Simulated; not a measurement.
# NHS (singlet): inputs that go wrong at distance N1–S2 = 2.134 Å

2 inputs are run for NHS (singlet) as typed; the log has to tell whether the result can be used and what must change.

Computed with an electronic-structure code, Gaussian basis. Level: the settings change from run to run.

### Step 1. The system

The geometry derives from a PBE0/def2-TZVP stationary point (not a proven minimum). One bond is set to the value named and the two fragments are kept rigid.

3 atoms, charge 0, spin multiplicity 1.

Atoms are counted from 1 here; the program's logs count them from 0.

Bond lengths: N1–H3 1.028 Å.

### Step 2. Attempt 1

The input, in.yaml:

```yaml
crystal:
  periodic: [false, false, false]
  atoms:
    - {symbol: N, position_ang: [0.000000, -0.167697, 1.436420]}
    - {symbol: S, position_ang: [0.000000, 0.049340, -0.686514]}
    - {symbol: H, position_ang: [0.000000, 0.760752, 1.878660]}
basis:
  gaussian: {orbitals: 6-31G}
correlation: {method: fic_mrcisd_q_relaxed, electrons: outside_noble_gas, active_space: {window: {electrons: 2, orbitals: 2}, states: [{multiplicity: 1, weights: [1, 0.5, 0.5, 1]}, {multiplicity: 3, weights: [1]}], root: 1}}
```

On the command line:

```console
$ dft run in.yaml --threads 1 --pin off --events-out ev --progress --plain --max-ram 2393MiB
```

Log:

```text
Functional definition: HF
  name "HF"
  cite "Fock, Z. Phys. 61, 126 (1930) doi:10.1007/BF01340294"
  parent pbe
  exchange = exact_x
  correlation = 0
510 factors; integrals over basis functions are off by at most 7.6e-8 eV
mean field evaluation 1: about -12306.8153 eV, gradient 9.2e0 eV
mean field evaluation 2: about -12306.8163 eV, gradient 9.2e0 eV
mean field evaluation 4: about -12307.1296 eV, gradient 5.3e0 eV
mean field evaluation 8: about -12306.8086 eV, gradient 2.4e0 eV
mean field evaluation 16: about -12307.6341 eV, gradient 3.3e-4 eV
mean field evaluation 32: about -12306.5896 eV, gradient 1.1e1 eV
mean field evaluation 64: about -12306.8148 eV, gradient 9.2e0 eV
mean field evaluation 96: about -12306.7192 eV, gradient 1.2e0 eV
mean field evaluation 128: about -12306.1445 eV, gradient 5.4e0 eV
mean field -12307.63405865 eV, -452.2972092414 hartree, gradient 3.8e-6 eV, S^2 0.000000; 7 other end points of the search recorded, 0 dependent functions left out; unrestricted orbitals would lower it
reference -12307.63405865 eV, -452.2972092414 hartree; 12, 12 occupied and 12, 12 virtual orbitals, 510 factors
Error: 4 states are sought, and the space of determinants holds 3 states of this symmetry and spin
```

Wall time 0.45 s (1 thread of Arm Neoverse V2, shared host).

**Diagnosis.** The run stopped with an error. It says: «4 states are sought, and the space of determinants holds 3 states of this symmetry and spin». Cure: ask for fewer states or enlarge the space.

### Step 3. Attempt 2

The input, in.yaml:

```yaml
crystal:
  periodic: [false, false, false]
  atoms:
    - {symbol: N, position_ang: [0.000000, -0.167697, 1.436420]}
    - {symbol: S, position_ang: [0.000000, 0.049340, -0.686514]}
    - {symbol: H, position_ang: [0.000000, 0.760752, 1.878660]}
basis:
  gaussian: {orbitals: cc-pVDZ}
magnetization: {spin_polarized: true, initial_magnetization: 1}
correlation: {method: ccsd_t, electrons: valence}
scf: {lower_state_search: light}
```

Same command.

Log:

```text
Error: a molecule whose nuclei and cores have a total charge of 24 cannot have a net charge of 0 together with 1 unpaired electrons
```

Run time: 0.03 s. Hardware: 1 thread of Arm Neoverse V2, shared host.

Diagnosis: The run was refused. The number of unpaired electrons doesn't fit the electron count. To mend it, make charge and initial_magnetization agree.

### Step 4. Summary

```csv
attempt,level,ended,cause,time
1,"MRCISD+Q(relaxed)(2,2)/6-31G",stopped by an error,"4 states are sought, and the space of determinants holds 3 states of this symmetry and spin",0.45 s
2,CCSD(T) on UHF/cc-pVDZ,refused,the number of unpaired electrons doesn't fit the electron count,0.03 s
```

1 stopped by an error, 1 refused.
